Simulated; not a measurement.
Question: K$_{2}$S (anti-fluorite, Fm-3m) is relaxed with plane-wave PAW PBEsol. What lattice parameters of the conventional cell result?

Answer: a = 7.336 Å.

Question: Is it a metal or does it have a gap at this level?

Answer: A gap of 2.35 eV, indirect.

Measured, for comparison: a (Å) 7.391 [temperature not stated; as given in Syrotyuk, Shved, Condensed Matter Physics (2015), arXiv:1510.06546] against 7.336. The calculation is for a static lattice.

The PBEsol relaxation kept the symmetry of its start.

Potentials: the later of the program's two PAW sets.
